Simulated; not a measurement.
**H2ClO (doublet): the correlation ladder at distance O1–H3 along a hydrogen transfer = 0.960 Å, cc-pVDZ**

How much of the correlation energy of H2ClO (doublet) does each wave-function method recover here?

Computed with an electronic-structure code, Gaussian basis. Level: cc-pVDZ, core rule «outside noble gas», up to 6 orbitals frozen.

The runs, in order: UHF; CCSD(T) on ROHF; CCSD(T) on UHF; BCCD(T) on ROHF; CISD; CCSDT(Q) on ROHF; CCSDT(Q) on UHF; CASSCF and MRCISD+Q, 3 electrons in 3 orbitals; CASSCF and NEVPT2, 3 electrons in 3 orbitals; CASSCF and MRCISD+Q, 15 electrons in 10 orbitals; CASSCF and MRCISD+Q(relaxed), 15 electrons in 10 orbitals; CASSCF and NEVPT2, 15 electrons in 10 orbitals.

11 further runs of the same task are left out: 3 for a known fault of the program, 1 for a mislabelled method, 7 that didn't finish.

## Step 1: The geometry

The geometry derives from fragments relaxed apart (PBE0/def2-TZVP) and kept rigid, so it is no stationary point. A hydrogen atom is moved between rigid fragments.

4 atoms, charge 0, spin multiplicity 2.

Atoms are counted from 1 here; the program's logs count them from 0.

Bond lengths: O1–H2 0.960 Å, O1–H3 0.960 Å. Angles: H2–O1–H3 105.1°.

In the tables R marks a restricted open-shell determinant and U an unrestricted one; 'pair' is the active space of 3 electrons in 3 orbitals; 'valence' is the active space of 15 electrons in 10 orbitals; energies count from the table's Hartree-Fock row.

## Step 2: UHF

File in.yaml:

```yaml
crystal:
  periodic: [false, false, false]
  atoms:
    - {symbol: O, position_ang: [-0.910305, -0.231644, 0.000000]}
    - {symbol: H, position_ang: [-1.159614, 0.694932, 0.000000]}
    - {symbol: H, position_ang: [0.049224, -0.231644, 0.000000]}
    - {symbol: Cl, position_ang: [2.020695, -0.231644, 0.000000]}
basis:
  gaussian: {orbitals: cc-pVDZ}
magnetization: {spin_polarized: true, initial_magnetization: 1}
hamiltonian: {xc: hf}
output: {orbitals: {seedname: orbitals}}
```

Run with:

```
$ dft run in.yaml --threads 1 --pin off --events-out ev --progress --plain --max-ram 2393MiB
```

Output:

```text
Functional definition: HF
  name "HF"
  cite "Fock, Z. Phys. 61, 126 (1930) doi:10.1007/BF01340294"
  parent pbe
  exchange = exact_x
  correlation = 0
410 factors; integrals over basis functions are off by at most 1.4e-3 eV
mean field evaluation 1: about -14569.1748 eV, gradient 2.3e1 eV
mean field evaluation 2: about -14569.1944 eV, gradient 2.3e1 eV
mean field evaluation 4: about -14571.2983 eV, gradient 1.6e0 eV
mean field evaluation 8: about -14571.3271 eV, gradient 1.5e-1 eV
mean field evaluation 16: about -14571.3275 eV, gradient 5.1e-6 eV
mean field evaluation 32: about -14571.3197 eV, gradient 1.7e-2 eV
mean field evaluation 64: about -14569.9019 eV, gradient 1.4e1 eV
mean field evaluation 96: about -14571.2356 eV, gradient 4.7e-1 eV
mean field evaluation 128: about -14571.3109 eV, gradient 1.2e-4 eV
mean field evaluation 160: about -14571.3275 eV, gradient 1.9e-4 eV
mean field -14571.32746835 eV, -535.4864076613 hartree, gradient 5.6e-6 eV, S^2 0.755980; 4 other end points of the search recorded, 0 dependent functions left out
reference -14571.32746835 eV, -535.4864076613 hartree; 14, 13 occupied and 28, 29 virtual orbitals, 410 factors
Total energy: -14571.32746835 eV, -535.4864076613 hartree
```

It took 0.75 s on 1 thread of Arm Neoverse V2, shared host.

From the report: ⟨S²⟩ of the determinant 0.756 (pure doublet: 0.75).

## Step 3: CCSD(T) on ROHF

in.yaml, as its differences from that of step 2:

```diff
@@ -9,4 +9,3 @@
   gaussian: {orbitals: cc-pVDZ}
-magnetization: {spin_polarized: true, initial_magnetization: 1}
-hamiltonian: {xc: hf}
-output: {orbitals: {seedname: orbitals}}
+magnetization: {spin_polarized: false, initial_magnetization: 1}
+correlation: {method: ccsd_t, electrons: outside_noble_gas}
```

The command is unchanged.

Output (excerpt; [...] marks lines left out):

```text
Functional definition: HF
  name "HF"
  cite "Fock, Z. Phys. 61, 126 (1930) doi:10.1007/BF01340294"
  parent pbe
[...]
410 factors; integrals over basis functions are off by at most 1.4e-3 eV
[...]
mean field -14571.21712234 eV, -535.4823525201 hartree, gradient 4.2e-6 eV, S^2 0.750000; 16 other end points of the search recorded, 0 dependent functions left out
[...]
determinant -14571.21712234 eV, -535.4823525201 hartree, with singles and doubles -14580.60938903 eV, -535.8275119547 hartree
determinant -14571.20075641 eV, -535.4817510836 hartree, with singles and doubles -14580.58766634 eV, -535.8267136608 hartree
determinant -14571.12219670 eV, -535.4788640675 hartree, with singles and doubles -14580.56137335 eV, -535.8257474113 hartree
determinant -14569.05134320 eV, -535.4027616051 hartree, with singles and doubles -14577.90274620 eV, -535.7280446656 hartree
determinant -14568.90424549 eV, -535.3973558639 hartree, with singles and doubles -14578.97116761 eV, -535.7673084280 hartree
determinant -14571.21712234 eV, -535.4823525201 hartree, with singles and doubles -14580.60985816 eV, -535.8275291950 hartree
determinant -14571.20075641 eV, -535.4817510836 hartree, with singles and doubles -14580.58764475 eV, -535.8267128673 hartree
determinant -14571.12219670 eV, -535.4788640675 hartree, with singles and doubles -14580.56139149 eV, -535.8257480778 hartree
[...]
6 core orbitals not correlated: weight in the atoms' cores, before any rotation towards them, 1.000 or more for the frozen orbitals, at most 0.000 for the correlated occupied ones
reference -14571.21712234 eV, -535.4823525201 hartree; 8, 7 occupied and 28, 29 virtual orbitals, 410 factors
second order -8.63440900 eV of doubles, -0.07635715 eV of singles
cycle   1  -9.39273557 eV  change    2.6e-7 eV  update   2.0e-6
perturbative correction -0.12909440 eV, -0.0047441319 hartree
Total energy: -14580.73895231 eV, -535.8322733174 hartree
```

It took 6 s on 1 thread of Arm Neoverse V2, shared host.

From the report: correlation -9.5218 eV; T1 0.011; largest double amplitude 0.05.

## Step 4: CCSD(T) on UHF

in.yaml, as its differences from that of step 3:

```diff
@@ -9,3 +9,3 @@
   gaussian: {orbitals: cc-pVDZ}
-magnetization: {spin_polarized: false, initial_magnetization: 1}
+magnetization: {spin_polarized: true, initial_magnetization: 1}
 correlation: {method: ccsd_t, electrons: outside_noble_gas}
```

The command is unchanged.

Output (excerpt; [...] marks lines left out):

```text
Functional definition: HF
  name "HF"
  cite "Fock, Z. Phys. 61, 126 (1930) doi:10.1007/BF01340294"
  parent pbe
[...]
410 factors; integrals over basis functions are off by at most 1.4e-3 eV
[...]
mean field -14571.32746835 eV, -535.4864076613 hartree, gradient 2.8e-6 eV, S^2 0.755980; 16 other end points of the search recorded, 0 dependent functions left out
determinant -14571.32746835 eV, -535.4864076613 hartree, with singles and doubles -14580.61194239 eV, -535.8276057890 hartree
determinant -14571.31093577 eV, -535.4858001003 hartree, with singles and doubles -14580.59033051 eV, -535.8268115672 hartree
determinant -14571.23910488 eV, -535.4831603636 hartree, with singles and doubles -14580.56409022 eV, -535.8258472544 hartree
determinant -14569.17433754 eV, -535.4072815636 hartree, with singles and doubles -14577.90505119 eV, -535.7281293722 hartree
determinant -14569.08853453 eV, -535.4041283611 hartree, with singles and doubles -14578.88618885 eV, -535.7641855164 hartree
determinant -14571.32746835 eV, -535.4864076613 hartree, with singles and doubles -14580.61249036 eV, -535.8276259268 hartree
determinant -14571.31093577 eV, -535.4858001003 hartree, with singles and doubles -14580.59032649 eV, -535.8268114195 hartree
determinant -14571.23910488 eV, -535.4831603636 hartree, with singles and doubles -14580.56396745 eV, -535.8258427427 hartree
6 core orbitals not correlated: weight in the atoms' cores, before any rotation towards them, 1.000 or more for the frozen orbitals, at most 0.000 for the correlated occupied ones
reference -14571.32746835 eV, -535.4864076613 hartree; 8, 7 occupied and 28, 29 virtual orbitals, 410 factors
second order -8.58368620 eV of doubles, -0.00000000 eV of singles
cycle   1  -9.28502228 eV  change   -2.7e-7 eV  update   2.0e-6
perturbative correction -0.12700304 eV, -0.0046672757 hartree
Total energy: -14580.73949367 eV, -535.8322932122 hartree
```

Run time: 6.5 s. Hardware: 1 thread of Arm Neoverse V2, shared host.

From the report: ⟨S²⟩ of the determinant 0.756 (pure doublet: 0.75); correlation -9.4120 eV; T1 0.009; largest double amplitude 0.05.

## Step 5: BCCD(T) on ROHF

in.yaml, as its differences from that of step 4:

```diff
@@ -9,3 +9,3 @@
   gaussian: {orbitals: cc-pVDZ}
-magnetization: {spin_polarized: true, initial_magnetization: 1}
-correlation: {method: ccsd_t, electrons: outside_noble_gas}
+magnetization: {spin_polarized: false, initial_magnetization: 1}
+correlation: {method: bccd_t, electrons: outside_noble_gas}
```

The command is unchanged.

Output (excerpt; [...] marks lines left out):

```text
Functional definition: HF
  name "HF"
  cite "Fock, Z. Phys. 61, 126 (1930) doi:10.1007/BF01340294"
  parent pbe
[...]
410 factors; integrals over basis functions are off by at most 1.4e-3 eV
[...]
mean field -14571.21712234 eV, -535.4823525201 hartree, gradient 4.2e-6 eV, S^2 0.750000; 16 other end points of the search recorded, 0 dependent functions left out
[...]
determinant -14571.21712234 eV, -535.4823525201 hartree, with singles and doubles -14580.60938903 eV, -535.8275119547 hartree
determinant -14571.20075641 eV, -535.4817510836 hartree, with singles and doubles -14580.58766634 eV, -535.8267136608 hartree
determinant -14571.12219670 eV, -535.4788640675 hartree, with singles and doubles -14580.56137335 eV, -535.8257474113 hartree
determinant -14569.05134320 eV, -535.4027616051 hartree, with singles and doubles -14577.90274620 eV, -535.7280446656 hartree
determinant -14568.90424549 eV, -535.3973558639 hartree, with singles and doubles -14578.97116761 eV, -535.7673084280 hartree
determinant -14571.21712234 eV, -535.4823525201 hartree, with singles and doubles -14580.60985816 eV, -535.8275291950 hartree
determinant -14571.20075641 eV, -535.4817510836 hartree, with singles and doubles -14580.58764475 eV, -535.8267128673 hartree
determinant -14571.12219670 eV, -535.4788640675 hartree, with singles and doubles -14580.56139149 eV, -535.8257480778 hartree
[...]
6 core orbitals not correlated: weight in the atoms' cores, before any rotation towards them, 1.000 or more for the frozen orbitals, at most 0.000 for the correlated occupied ones
reference -14571.21712234 eV, -535.4823525201 hartree; 8, 7 occupied and 28, 29 virtual orbitals, 410 factors
second order -8.63440900 eV of doubles, -0.07635715 eV of singles
cycle   1  -9.38919966 eV  change    3.5e-3 eV  update   2.4e-3
[...]
cycle   8  -9.38886763 eV  change   -5.1e-7 eV  update   6.7e-6
perturbative correction -0.13319977 eV, -0.0048950012 hartree
Total energy: -14580.73918974 eV, -535.8322820429 hartree
```

Wall time 6 s (1 thread of Arm Neoverse V2, shared host).

From the report: correlation -9.5221 eV; largest double amplitude 0.05.

## Step 6: CISD

in.yaml, as its differences from that of step 5:

```diff
@@ -10,2 +10,2 @@
 magnetization: {spin_polarized: false, initial_magnetization: 1}
-correlation: {method: bccd_t, electrons: outside_noble_gas}
+correlation: {active_space: {ras: {orbitals: [7, 1, 28], electrons: 15, max_holes: 2, max_particles: 2}, fixed_orbitals: true}}
```

The command is unchanged.

Output (excerpt; [...] marks lines left out):

```text
Functional definition: HF
  name "HF"
  cite "Fock, Z. Phys. 61, 126 (1930) doi:10.1007/BF01340294"
  parent pbe
[...]
410 factors; integrals over basis functions are off by at most 1.4e-3 eV
[...]
mean field -14571.21712234 eV, -535.4823525201 hartree, gradient 4.2e-6 eV, S^2 0.750000; 12 other end points of the search recorded, 0 dependent functions left out
reference -14571.21712234 eV, -535.4823525201 hartree; 14, 13 occupied and 28, 29 virtual orbitals, 410 factors
state -14579.88285558 eV, -535.8008123432 hartree
Total energy: -14579.88285558 eV, -535.8008123432 hartree
```

Run time: 4.6 s. Hardware: 1 thread of Arm Neoverse V2, shared host.

From the report: 53,066 determinants.

## Step 7: CCSDT(Q) on ROHF

in.yaml, as its differences from that of step 6:

```diff
@@ -10,2 +10,2 @@
 magnetization: {spin_polarized: false, initial_magnetization: 1}
-correlation: {active_space: {ras: {orbitals: [7, 1, 28], electrons: 15, max_holes: 2, max_particles: 2}, fixed_orbitals: true}}
+correlation: {method: ccsdt_q, electrons: outside_noble_gas}
```

The command is unchanged.

Output (excerpt; [...] marks lines left out):

```text
Functional definition: HF
  name "HF"
  cite "Fock, Z. Phys. 61, 126 (1930) doi:10.1007/BF01340294"
  parent pbe
[...]
737 factors; integrals over basis functions are off by at most 1.6e-7 eV
[...]
mean field -14571.21716358 eV, -535.4823540359 hartree, gradient 3.7e-6 eV, S^2 0.750000; 16 other end points of the search recorded, 0 dependent functions left out
[...]
determinant -14571.21716358 eV, -535.4823540359 hartree, with singles and doubles -14580.60945471 eV, -535.8275143686 hartree
determinant -14571.20079779 eV, -535.4817526042 hartree, with singles and doubles -14580.58773242 eV, -535.8267160890 hartree
determinant -14571.12224660 eV, -535.4788659012 hartree, with singles and doubles -14580.56145162 eV, -535.8257502874 hartree
determinant -14569.05138091 eV, -535.4027629908 hartree, with singles and doubles -14577.90282241 eV, -535.7280474662 hartree
determinant -14568.90428255 eV, -535.3973572258 hartree, with singles and doubles -14578.97123924 eV, -535.7673110605 hartree
determinant -14571.21716358 eV, -535.4823540359 hartree, with singles and doubles -14580.60992375 eV, -535.8275316055 hartree
determinant -14571.20079779 eV, -535.4817526042 hartree, with singles and doubles -14580.58771067 eV, -535.8267152898 hartree
determinant -14571.12224660 eV, -535.4788659012 hartree, with singles and doubles -14580.56147120 eV, -535.8257510070 hartree
[...]
6 core orbitals not correlated: weight in the atoms' cores, before any rotation towards them, 1.000 or more for the frozen orbitals, at most 0.000 for the correlated occupied ones
reference -14571.21716358 eV, -535.4823540359 hartree; 8, 7 occupied and 28, 29 virtual orbitals, 737 factors
second order -8.63445389 eV of doubles, -0.07635717 eV of singles
cycle   1  -9.19276528 eV  change   -4.8e-1 eV  update   5.3e-2
[...]
cycle  16  -9.53279622 eV  change    5.9e-7 eV  update   1.5e-6
perturbative correction -0.01772128 eV, -0.0006512449 hartree
Total energy: -14580.76768108 eV, -535.8333290805 hartree
```

Wall time 39 s (1 thread of Arm Neoverse V2, shared host); peak memory 0.74 GiB.

From the report: correlation -9.5505 eV; T1 0.011; largest double amplitude 0.05.

## Step 8: CCSDT(Q) on UHF

in.yaml, as its differences from that of step 7:

```diff
@@ -9,3 +9,3 @@
   gaussian: {orbitals: cc-pVDZ}
-magnetization: {spin_polarized: false, initial_magnetization: 1}
+magnetization: {spin_polarized: true, initial_magnetization: 1}
 correlation: {method: ccsdt_q, electrons: outside_noble_gas}
```

Same command.

Output (excerpt; [...] marks lines left out):

```text
Functional definition: HF
  name "HF"
  cite "Fock, Z. Phys. 61, 126 (1930) doi:10.1007/BF01340294"
  parent pbe
[...]
737 factors; integrals over basis functions are off by at most 1.6e-7 eV
[...]
mean field -14571.32750970 eV, -535.4864091811 hartree, gradient 2.6e-6 eV, S^2 0.755980; 16 other end points of the search recorded, 0 dependent functions left out
determinant -14571.32750970 eV, -535.4864091811 hartree, with singles and doubles -14580.61200836 eV, -535.8276082133 hartree
determinant -14571.31097722 eV, -535.4858016236 hartree, with singles and doubles -14580.59039662 eV, -535.8268139967 hartree
determinant -14571.23915472 eV, -535.4831621954 hartree, with singles and doubles -14580.56416834 eV, -535.8258501252 hartree
determinant -14569.17437505 eV, -535.4072829421 hartree, with singles and doubles -14577.90512794 eV, -535.7281321926 hartree
determinant -14569.08857177 eV, -535.4041297295 hartree, with singles and doubles -14578.88626081 eV, -535.7641881607 hartree
determinant -14571.32750970 eV, -535.4864091811 hartree, with singles and doubles -14580.61255604 eV, -535.8276283405 hartree
determinant -14571.31097722 eV, -535.4858016236 hartree, with singles and doubles -14580.59039238 eV, -535.8268138407 hartree
determinant -14571.23915472 eV, -535.4831621954 hartree, with singles and doubles -14580.56407713 eV, -535.8258467731 hartree
6 core orbitals not correlated: weight in the atoms' cores, before any rotation towards them, 1.000 or more for the frozen orbitals, at most 0.000 for the correlated occupied ones
reference -14571.32750970 eV, -535.4864091811 hartree; 8, 7 occupied and 28, 29 virtual orbitals, 737 factors
second order -8.58373091 eV of doubles, -0.00000000 eV of singles
cycle   1  -9.07371813 eV  change   -4.9e-1 eV  update   5.4e-2
[...]
cycle  16  -9.42278259 eV  change    4.4e-7 eV  update   1.6e-6
perturbative correction -0.01782702 eV, -0.0006551309 hartree
Total energy: -14580.76811931 eV, -535.8333451851 hartree
```

Wall time 33 s (1 thread of Arm Neoverse V2, shared host); peak memory 0.54 GiB.

From the report: ⟨S²⟩ of the determinant 0.756 (pure doublet: 0.75); correlation -9.4406 eV; T1 0.009; largest double amplitude 0.05.

## Step 9: CASSCF and MRCISD+Q, 3 electrons in 3 orbitals

in.yaml, as its differences from that of step 8:

```diff
@@ -9,3 +9,3 @@
   gaussian: {orbitals: cc-pVDZ}
-magnetization: {spin_polarized: true, initial_magnetization: 1}
-correlation: {method: ccsdt_q, electrons: outside_noble_gas}
+magnetization: {spin_polarized: false, initial_magnetization: 1}
+correlation: {method: fic_mrcisd_q, electrons: outside_noble_gas, active_space: {window: {electrons: 3, orbitals: 3}}}
```

Launched as before.

Output (excerpt; [...] marks lines left out):

```text
Functional definition: HF
  name "HF"
  cite "Fock, Z. Phys. 61, 126 (1930) doi:10.1007/BF01340294"
  parent pbe
[...]
410 factors; integrals over basis functions are off by at most 1.4e-3 eV
[...]
mean field -14571.21712234 eV, -535.4823525201 hartree, gradient 4.2e-6 eV, S^2 0.750000; 12 other end points of the search recorded, 0 dependent functions left out
reference -14571.21712234 eV, -535.4823525201 hartree; 14, 13 occupied and 28, 29 virtual orbitals, 410 factors
state -14571.78701477 eV, -535.5032956808 hartree
contracted CI cycle   1: correlation 0.00000000 eV, 0.0000000000 hartree, residual 2.98e1 eV
contracted CI cycle   2: correlation -8.00125698 eV, -0.2940407707 hartree, residual 4.38e0 eV
contracted CI cycle   3: correlation -8.17978223 eV, -0.3006014525 hartree, residual 9.97e-1 eV
[...]
contracted CI cycle   5: correlation -7.80213518 eV, -0.2867231795 hartree, residual 4.92e-1 eV
contracted CI cycle   6: correlation -7.80719635 eV, -0.2869091739 hartree, residual 2.32e-1 eV
contracted CI cycle   7: correlation -7.80798046 eV, -0.2869379894 hartree, residual 8.22e-2 eV
contracted CI cycle   8: correlation -7.80807699 eV, -0.2869415367 hartree, residual 3.17e-2 eV
contracted CI cycle   9: correlation -7.80809319 eV, -0.2869421322 hartree, residual 1.35e-2 eV
contracted CI cycle  10: correlation -7.80809579 eV, -0.2869422279 hartree, residual 5.87e-3 eV
contracted CI cycle  11: correlation -7.80809627 eV, -0.2869422455 hartree, residual 2.32e-3 eV
contracted CI cycle  12: correlation -7.80809634 eV, -0.2869422480 hartree, residual 8.25e-4 eV
state -14569.63163579 eV, -535.4240869642 hartree; corrected -14578.22797249 eV, -535.7399965110 hartree
state -14571.78701477 eV, -535.5032956808 hartree; corrected -14580.70076103 eV, -535.8308698140 hartree
Total energy: -14580.70076103 eV, -535.8308698140 hartree
```

Run time: 2.6 s. Hardware: 1 thread of Arm Neoverse V2, shared host.

From the report: 5 determinants; active occupations 1.98, 1.00, 0.02.

## Step 10: CASSCF and NEVPT2, 3 electrons in 3 orbitals

in.yaml, as its differences from that of step 9:

```diff
@@ -10,2 +10,2 @@
 magnetization: {spin_polarized: false, initial_magnetization: 1}
-correlation: {method: fic_mrcisd_q, electrons: outside_noble_gas, active_space: {window: {electrons: 3, orbitals: 3}}}
+correlation: {method: sc_nevpt2, electrons: outside_noble_gas, active_space: {window: {electrons: 3, orbitals: 3}}}
```

Same command.

Output (excerpt; [...] marks lines left out):

```text
Functional definition: HF
  name "HF"
  cite "Fock, Z. Phys. 61, 126 (1930) doi:10.1007/BF01340294"
  parent pbe
[...]
410 factors; integrals over basis functions are off by at most 1.4e-3 eV
[...]
mean field -14571.21712234 eV, -535.4823525201 hartree, gradient 4.2e-6 eV, S^2 0.750000; 12 other end points of the search recorded, 0 dependent functions left out
reference -14571.21712234 eV, -535.4823525201 hartree; 14, 13 occupied and 28, 29 virtual orbitals, 410 factors
state -14571.78701477 eV, -535.5032956808 hartree
state -14571.78701477 eV, -535.5032956808 hartree; corrected -14579.96153380 eV, -535.8037037143 hartree
state -14569.63163579 eV, -535.4240869642 hartree
state -14569.63163579 eV, -535.4240869642 hartree; corrected -14577.28581637 eV, -535.7053729124 hartree
state -14571.78701477 eV, -535.5032956808 hartree; corrected -14579.96153380 eV, -535.8037037143 hartree
Total energy: -14579.96153380 eV, -535.8037037143 hartree
```

It took 2.1 s on 1 thread of Arm Neoverse V2, shared host.

From the report: 5 determinants; active occupations 1.98, 1.00, 0.02.

(Continued in part 2 of 2.)
